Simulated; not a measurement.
# SiNH₄ (doublet): correlated methods under varied settings at distance N1–H4 along a hydrogen transfer = 1.149 Å

Aim: run SiNH₄ (doublet) at one geometry under a spread of methods and options, and see what each costs and gives.

Method: the settings change from run to run; program: unnamed code, Gaussian basis.

11 further runs of the same task are left out: 10 that didn't finish, 1 set aside as unsound or not needed.

## 1. The geometry

The geometry derives from fragments relaxed apart (PBE0/def2-TZVP) and kept rigid, so it is no stationary point. A hydrogen atom is moved between rigid fragments.

6 atoms, charge 0, spin multiplicity 2.

Atoms are counted from 1 here; the program's logs count them from 0.

Bond lengths: N1–H2 1.012 Å, N1–H3 1.012 Å, N1–H4 1.149 Å, H4–Si5 1.623 Å, Si5–H6 1.532 Å. Angles: H2–N1–H3 107.1°, H2–N1–H4 107.1°, H3–N1–H4 107.1°, N1–H4–Si5 180.0°, H4–Si5–H6 105.0°.

Geometry (Å):

```xyz
6
charge 0, multiplicity 2
N    -1.7693    0.0200   -0.0192
H    -2.0665    0.9878   -0.0192
H    -2.0665   -0.3823    0.8610
H    -0.6203    0.0200   -0.0192
Si    1.0027    0.0200   -0.0192
H     1.3992   -1.4595   -0.0192
```

## 2. HF/6-31G*

in.yaml reads:

```yaml
crystal:
  periodic: [false, false, false]
  atoms:
    - {symbol: N, position_ang: [-1.769264, 0.019973, -0.019236]}
    - {symbol: H, position_ang: [-2.066543, 0.987807, -0.019236]}
    - {symbol: H, position_ang: [-2.066543, -0.382326, 0.861023]}
    - {symbol: H, position_ang: [-0.620264, 0.019973, -0.019236]}
    - {symbol: Si, position_ang: [1.002736, 0.019973, -0.019236]}
    - {symbol: H, position_ang: [1.399171, -1.459540, -0.019236]}
basis:
  gaussian: {orbitals: "6-31G*"}
magnetization: {spin_polarized: true, initial_magnetization: 1}
hamiltonian: {xc: hf}
accuracy: high
output: {orbitals: {seedname: orbitals}}
```

Started as:

```console
$ dft run in.yaml --threads 1 --pin off --events-out ev --progress --plain --max-ram 2393MiB
```

Log:

```text
Functional definition: HF
  name "HF"
  cite "Fock, Z. Phys. 61, 126 (1930) doi:10.1007/BF01340294"
  parent pbe
  exchange = exact_x
  correlation = 0
859 factors; integrals over basis functions are off by at most 3.4e-9 eV
mean field evaluation 1: about -9399.7062 eV, gradient 2.2e1 eV
mean field evaluation 2: about -9399.7274 eV, gradient 2.2e1 eV
mean field evaluation 4: about -9402.1433 eV, gradient 2.1e0 eV
mean field evaluation 8: about -9402.2227 eV, gradient 1.9e-1 eV
mean field evaluation 16: about -9402.2661 eV, gradient 1.2e0 eV
mean field evaluation 32: about -9402.6064 eV, gradient 2.8e-6 eV
mean field evaluation 64: about -9402.5695 eV, gradient 2.4e-1 eV
mean field evaluation 96: about -9402.4002 eV, gradient 7.4e-1 eV
mean field evaluation 128: about -9402.5780 eV, gradient 2.8e-1 eV
mean field evaluation 160: about -9402.5907 eV, gradient 1.3e-1 eV
mean field evaluation 192: about -9402.3797 eV, gradient 1.5e0 eV
mean field -9402.60639437 eV, -345.5394116777 hartree, gradient 2.5e-8 eV, S^2 0.870042; 3 other end points of the search recorded, 0 dependent functions left out
reference -9402.60639437 eV, -345.5394116777 hartree; 13, 12 occupied and 29, 30 virtual orbitals, 859 factors
Total energy: -9402.60639437 eV, -345.5394116777 hartree
```

Run time: 1.7 s. Hardware: 1 thread of Arm Neoverse V1, shared host.

From the report: ⟨S²⟩ of the determinant 0.870 (pure doublet: 0.75).

## 3. HF/STO-3G

in.yaml, as its differences from that of step 2:

```diff
@@ -10,6 +10,6 @@
 basis:
-  gaussian: {orbitals: "6-31G*"}
-magnetization: {spin_polarized: true, initial_magnetization: 1}
+  gaussian: {orbitals: STO-3G}
+magnetization: {spin_polarized: false, initial_magnetization: 1}
 hamiltonian: {xc: hf}
-accuracy: high
-output: {orbitals: {seedname: orbitals}}
+scf: {lower_state_search: light}
+output: {forces: true, orbitals: {seedname: orbitals}}
```

Same command.

Log:

```text
Functional definition: HF
  name "HF"
  cite "Fock, Z. Phys. 61, 126 (1930) doi:10.1007/BF01340294"
  parent pbe
  exchange = exact_x
  correlation = 0
209 factors; integrals over basis functions are off by at most 3.6e-5 eV
mean field evaluation 1: about -9290.4532 eV, gradient 1.7e1 eV
mean field evaluation 2: about -9290.5182 eV, gradient 1.7e1 eV
mean field evaluation 4: about -9291.6989 eV, gradient 1.0e0 eV
mean field evaluation 8: about -9291.7186 eV, gradient 6.5e-2 eV
mean field evaluation 16: about -9291.7158 eV, gradient 1.8e-1 eV
mean field evaluation 32: about -9291.4819 eV, gradient 6.7e0 eV
mean field evaluation 64: about -9291.7073 eV, gradient 6.2e-2 eV
mean field -9291.80404682 eV, -341.4675005097 hartree, gradient 2.4e-6 eV, S^2 0.750000; 2 other end points of the search recorded, 0 dependent functions left out
the calculation of the forces begins
reference -9291.80404682 eV, -341.4675005097 hartree; 13, 12 occupied and 5, 6 virtual orbitals, 209 factors
Total energy: -9291.80404682 eV, -341.4675005097 hartree
Atom 0 at    -1.769264     0.019973    -0.019236 Å, force     3.272686    -1.547357    -1.860287 eV/Å
Atom 1 at    -2.066543     0.987807    -0.019236 Å, force     0.107656     1.218499     0.224495 eV/Å
Atom 2 at    -2.066543    -0.382326     0.861023 Å, force    -0.042453    -0.288187     1.209592 eV/Å
Atom 3 at    -0.620264     0.019973    -0.019236 Å, force    -6.545649     0.644200     0.485684 eV/Å
Atom 4 at     1.002736     0.019973    -0.019236 Å, force     3.783166    -1.500919    -0.048900 eV/Å
Atom 5 at     1.399171    -1.459540    -0.019236 Å, force    -0.575406     1.473762    -0.010584 eV/Å
Dipole moment:     0.029884     0.212952     0.280857 e Å
```

Run time: 0.21 s. Hardware: 1 thread of Arm Neoverse V1, shared host.

## 4. BCCD on UHF/6-31G

in.yaml, as its differences from that of step 3:

```diff
@@ -10,6 +10,4 @@
 basis:
-  gaussian: {orbitals: STO-3G}
-magnetization: {spin_polarized: false, initial_magnetization: 1}
-hamiltonian: {xc: hf}
-scf: {lower_state_search: light}
-output: {forces: true, orbitals: {seedname: orbitals}}
+  gaussian: {orbitals: 6-31G}
+magnetization: {spin_polarized: true, initial_magnetization: 1}
+correlation: {method: bccd, electrons: outside_noble_gas}
```

The command is unchanged.

Log:

```text
Functional definition: HF
  name "HF"
  cite "Fock, Z. Phys. 61, 126 (1930) doi:10.1007/BF01340294"
  parent pbe
  exchange = exact_x
  correlation = 0
400 factors; integrals over basis functions are off by at most 2.5e-4 eV
mean field evaluation 1: about -9398.7511 eV, gradient 2.1e1 eV
mean field evaluation 2: about -9398.7509 eV, gradient 2.1e1 eV
mean field evaluation 4: about -9401.0533 eV, gradient 1.8e0 eV
mean field evaluation 8: about -9401.1103 eV, gradient 7.4e-2 eV
mean field evaluation 16: about -9401.1111 eV, gradient 4.3e-2 eV
mean field evaluation 32: about -9401.0973 eV, gradient 5.8e-1 eV
mean field evaluation 64: about -9401.0725 eV, gradient 3.5e0 eV
mean field evaluation 96: about -9401.1108 eV, gradient 7.0e-2 eV
mean field evaluation 128: about -9399.2851 eV, gradient 1.0e-2 eV
mean field evaluation 160: about -9397.1046 eV, gradient 4.6e0 eV
mean field evaluation 192: about -9398.3804 eV, gradient 4.5e-1 eV
mean field evaluation 224: about -9401.4966 eV, gradient 5.6e-2 eV
mean field evaluation 256: about -9398.3668 eV, gradient 2.8e-1 eV
mean field evaluation 288: about -9397.4810 eV, gradient 1.5e-1 eV
mean field evaluation 320: about -9399.0200 eV, gradient 2.0e-3 eV
mean field evaluation 352: about -9397.9293 eV, gradient 2.0e0 eV
mean field evaluation 384: about -9398.0044 eV, gradient 1.8e-1 eV
mean field evaluation 416: about -9398.0707 eV, gradient 2.3e-1 eV
mean field evaluation 448: about -9398.0347 eV, gradient 2.0e-1 eV
mean field -9401.49758000 eV, -345.4986635010 hartree, gradient 6.6e-6 eV, S^2 0.853050; 13 other end points of the search recorded, 0 dependent functions left out
determinant -9401.49758000 eV, -345.4986635010 hartree, with singles and doubles -9406.53389762 eV, -345.6837447600 hartree
determinant -9401.11067265 eV, -345.4844449184 hartree, with singles and doubles -9406.10565262 eV, -345.6680070463 hartree
determinant -9399.28510435 eV, -345.4173565208 hartree, with singles and doubles -9404.29932138 eV, -345.6016255978 hartree
determinant -9399.02002936 eV, -345.4076151944 hartree, with singles and doubles -9404.08884953 eV, -345.5938909000 hartree
determinant -9398.91164718 eV, -345.4036322226 hartree, with singles and doubles -9403.95951546 eV, -345.5891379604 hartree
determinant -9398.36559434 eV, -345.3835651509 hartree, with singles and doubles -9403.33395299 eV, -345.5661489639 hartree
determinant -9401.49758000 eV, -345.4986635010 hartree, with singles and doubles -9406.54284571 eV, -345.6840735962 hartree
determinant -9401.11067265 eV, -345.4844449184 hartree, with singles and doubles -9406.10916287 eV, -345.6681360457 hartree
6 core orbitals not correlated: weight in the atoms' cores, before any rotation towards them, 1.000 or more for the frozen orbitals, at most 0.000 for the correlated occupied ones
reference -9401.49758000 eV, -345.4986635010 hartree; 7, 6 occupied and 17, 18 virtual orbitals, 400 factors
second order -4.26545673 eV of doubles, -0.00000000 eV of singles
cycle   1  -5.04339823 eV  change    1.9e-3 eV  update   1.0e-2
cycle   2  -5.04355302 eV  change   -1.5e-4 eV  update   5.5e-3
cycle   3  -5.03894334 eV  change    4.6e-3 eV  update   3.8e-3
cycle   4  -5.03938940 eV  change   -4.5e-4 eV  update   2.4e-3
cycle   5  -5.04045904 eV  change   -1.1e-3 eV  update   1.6e-3
cycle   6  -5.04045557 eV  change    3.5e-6 eV  update   1.0e-3
cycle   7  -5.04019361 eV  change    2.6e-4 eV  update   5.6e-4
cycle   8  -5.04017318 eV  change    2.0e-5 eV  update   3.1e-4
cycle   9  -5.04020403 eV  change   -3.1e-5 eV  update   2.0e-4
cycle  10  -5.04021470 eV  change   -1.1e-5 eV  update   1.2e-4
cycle  11  -5.04023322 eV  change   -1.9e-5 eV  update   8.4e-5
cycle  12  -5.04023235 eV  change    8.7e-7 eV  update   7.2e-5
cycle  13  -5.04023736 eV  change   -5.0e-6 eV  update   6.2e-5
cycle  14  -5.04023387 eV  change    3.5e-6 eV  update   4.5e-5
cycle  15  -5.04023083 eV  change    3.0e-6 eV  update   2.5e-5
cycle  16  -5.04023153 eV  change   -7.0e-7 eV  update   1.4e-5
cycle  17  -5.04023167 eV  change   -1.5e-7 eV  update   9.1e-6
Total energy: -9406.53781167 eV, -345.6838885986 hartree
```

Run time: 3.7 s. Hardware: 1 thread of Arm Neoverse V1, shared host.

From the report: ⟨S²⟩ of the determinant 0.853 (pure doublet: 0.75); correlation -5.0402 eV; largest double amplitude 0.09.

## 5. CCSD(T) on UHF/cc-pVDZ

in.yaml, as its differences from that of step 4:

```diff
@@ -10,4 +10,5 @@
 basis:
-  gaussian: {orbitals: 6-31G}
+  gaussian: {orbitals: cc-pVDZ}
 magnetization: {spin_polarized: true, initial_magnetization: 1}
-correlation: {method: bccd, electrons: outside_noble_gas}
+correlation: {method: ccsd_t, electrons: outside_noble_gas}
+scf: {lower_state_search: full}
```

Same command.

Log:

```text
Functional definition: HF
  name "HF"
  cite "Fock, Z. Phys. 61, 126 (1930) doi:10.1007/BF01340294"
  parent pbe
  exchange = exact_x
  correlation = 0
493 factors; integrals over basis functions are off by at most 1.3e-3 eV
mean field evaluation 1: about -9400.2720 eV, gradient 2.3e1 eV
mean field evaluation 2: about -9400.2728 eV, gradient 2.3e1 eV
mean field evaluation 4: about -9402.9818 eV, gradient 2.2e0 eV
mean field evaluation 8: about -9403.0705 eV, gradient 2.0e-1 eV
mean field evaluation 16: about -9403.2568 eV, gradient 1.5e0 eV
mean field evaluation 32: about -9403.4659 eV, gradient 1.4e-5 eV
mean field evaluation 64: about -9403.1107 eV, gradient 4.7e-1 eV
mean field evaluation 96: about -9403.2548 eV, gradient 1.6e0 eV
mean field evaluation 128: about -9403.4618 eV, gradient 1.3e-2 eV
mean field evaluation 160: about -9403.1148 eV, gradient 1.2e0 eV
mean field evaluation 192: about -9403.4542 eV, gradient 2.6e-1 eV
mean field evaluation 224: about -9403.4602 eV, gradient 1.0e-1 eV
mean field evaluation 256: about -9398.5020 eV, gradient 1.3e1 eV
mean field evaluation 288: about -9401.0580 eV, gradient 1.3e0 eV
mean field evaluation 320: about -9400.8437 eV, gradient 4.5e-1 eV
mean field evaluation 352: about -9400.2050 eV, gradient 1.5e-2 eV
mean field evaluation 384: about -9403.4620 eV, gradient 8.9e-3 eV
mean field evaluation 416: about -9400.4369 eV, gradient 1.2e1 eV
mean field evaluation 448: about -9400.2269 eV, gradient 6.2e-1 eV
mean field evaluation 480: about -9401.3860 eV, gradient 3.9e0 eV
mean field evaluation 512: about -9399.3187 eV, gradient 2.1e0 eV
mean field evaluation 544: about -9403.4597 eV, gradient 8.7e-2 eV
mean field evaluation 576: about -9397.4252 eV, gradient 2.1e1 eV
mean field evaluation 608: about -9399.9334 eV, gradient 6.2e0 eV
mean field evaluation 640: about -9401.2230 eV, gradient 7.8e-4 eV
mean field evaluation 672: about -9400.8363 eV, gradient 1.7e-3 eV
mean field evaluation 704: about -9403.0717 eV, gradient 2.2e-2 eV
mean field -9403.46589613 eV, -345.5709977845 hartree, gradient 2.6e-6 eV, S^2 0.845503; 16 other end points of the search recorded, 0 dependent functions left out
determinant -9403.46589613 eV, -345.5709977845 hartree, with singles and doubles -9411.77922650 eV, -345.8765070407 hartree
determinant -9403.07311497 eV, -345.5565633433 hartree, with singles and doubles -9411.39861608 eV, -345.8625198658 hartree
determinant -9401.22301206 eV, -345.4885733155 hartree, with singles and doubles -9409.34519112 eV, -345.7870578904 hartree
determinant -9400.98706427 eV, -345.4799023939 hartree, with singles and doubles -9409.17152240 eV, -345.7806756828 hartree
determinant -9400.83629354 eV, -345.4743616718 hartree, with singles and doubles -9409.00235390 eV, -345.7744588552 hartree
determinant -9400.20506278 eV, -345.4511643694 hartree, with singles and doubles -9408.53705787 eV, -345.7573595412 hartree
determinant -9403.46589613 eV, -345.5709977845 hartree, with singles and doubles -9411.78817626 eV, -345.8768359385 hartree
determinant -9403.07311497 eV, -345.5565633433 hartree, with singles and doubles -9411.40015310 eV, -345.8625763503 hartree
6 core orbitals not correlated: weight in the atoms' cores, before any rotation towards them, 1.000 or more for the frozen orbitals, at most 0.000 for the correlated occupied ones
reference -9403.46589613 eV, -345.5709977845 hartree; 7, 6 occupied and 39, 40 virtual orbitals, 493 factors
second order -7.25428774 eV of doubles, -0.00000000 eV of singles
cycle   1  -8.32228263 eV  change   -2.5e-6 eV  update   3.2e-6
perturbative correction -0.23335584 eV, -0.0085756690 hartree
Total energy: -9412.02153460 eV, -345.8854116990 hartree
```

It took 16 s on 1 thread of Arm Neoverse V1, shared host.

From the report: ⟨S²⟩ of the determinant 0.846 (pure doublet: 0.75); correlation -8.5556 eV; T1 0.030; largest double amplitude 0.08.

## 6. All runs side by side

Where basis and cores are those of an earlier UCCSDT(Q)/cc-pVDZ run (-9412.0717 eV), and the state is the same kind, the miss against it is given.

```
                 level         correlated  functions  energy (eV)  from UCCSDT(Q) (meV)    time
             HF/6-31G*                            42   -9402.6064                         1.7 s
             HF/STO-3G                            18   -9291.8040                        0.21 s
     BCCD on UHF/6-31G  outside noble gas         30   -9406.5378                         3.7 s
CCSD(T) on UHF/cc-pVDZ  outside noble gas         52   -9412.0215                  50.2    16 s
```

## 7. Results

```
quantity                         value
    runs                             4
quickest             HF/STO-3G, 0.21 s
 slowest  CCSD(T) on UHF/cc-pVDZ, 16 s
```

**Reading.** Total energies in different bases, with other cores or another treatment of relativity can't be set against each other. CCSD(T) on UHF/cc-pVDZ took 76 times as long as HF/STO-3G; the jobs differ in more than the method.
